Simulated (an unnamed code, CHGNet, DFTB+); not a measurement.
## How well does each level of theory give the cohesive energy of hcp Co?

Reference value: 4.47 eV/atom (measured, finite-temperature (and zero-point) corrections as in the cited sets; as tabulated in Jana et al. (2018), arXiv:1807.00350).

| level (code) | value (eV/atom) | cell (Å³/atom) |
|---|---|---|
| GFN1-xTB as cut by DFTB+ | 2.68 | 10.35 |
| CHGNet-r²SCAN | 2.18 | 10.65 |
| LDA (unnamed code) | 6.67 | 10.01 |
| PBE (unnamed code) | ? | 10.86 |
| rVV10 (unnamed code) | 5.11 | 11.02 |
| r²SCAN-D4 (unnamed code) | 4.84 | 10.55 |
| r²SCAN+rVV10 (unnamed code) | ? | 10.53 |
| HSE06 (unnamed code) | 3.14 | 11.98 |

Problem. Some entries are withheld; supply them.

Solution. 
- PBE (unnamed code), value (eV/atom): 5.02
- r²SCAN+rVV10 (unnamed code), value (eV/atom): 4.96

Errors against the reference: GFN1-xTB as cut by DFTB+ -1.79 eV/atom, CHGNet-r²SCAN -2.29 eV/atom, LDA +2.20 eV/atom, PBE +0.55 eV/atom, rVV10 +0.64 eV/atom, r²SCAN-D4 +0.37 eV/atom, r²SCAN+rVV10 +0.49 eV/atom, HSE06 -1.33 eV/atom.

Leaving aside GFN1-xTB as cut by DFTB+ (doubt noted below), CHGNet-r²SCAN (doubt noted below), HSE06 (doubt noted below): Of the ranked levels r²SCAN-D4 (+0.37 eV/atom) comes nearest. Among them LDA (+2.20 eV/atom) misses by most. No ranked level lands within 0.2 eV/atom. All 5 levels lie above the reference. A very large miss is first of all the level's own, though another phase or state, or a fault of the measured value, is possible (LDA).

Free atoms are spin-polarised, in the lowest state found; at levels without +SOC their spin–orbit coupling is left out. Spin-polarised runs: LDA (parallel moments), PBE (parallel moments), rVV10 (parallel moments), r²SCAN-D4 (parallel moments), r²SCAN+rVV10 (parallel moments), HSE06 (parallel moments). GFN1-xTB as cut by DFTB+: the free atoms are run in the same model without spin. GFN1-xTB as cut by DFTB+: the method was fitted mainly to molecules. GFN1-xTB as cut by DFTB+: this magnet was run without spin. GFN1-xTB as cut by DFTB+: codes differ in how they cut the long-range tail of xTB's charge interaction in a crystal, so the value belongs to this code. CHGNet-r²SCAN: free atoms can lie outside what these potentials were trained on. HSE06: the free atom's electronic state is in doubt, and so is the solid's: its c axis is 4.45 Å against 4.03 Å under PBE at the same a, and its bulk modulus 69 GPa against 215 GPa, so its cell volume is no fair test of HSE06 either. Each level is taken at its own relaxed cell. Cutoffs and k meshes differ between the levels. The unnamed code's density-functional and Hartree–Fock values are scalar-relativistic unless marked +SOC, with PAW data made under PBE.

Machine-learned potentials (CHGNet-r²SCAN) are trained on DFT data: a solid inside that data is no test of them.

Differences are worked out from the printed values.
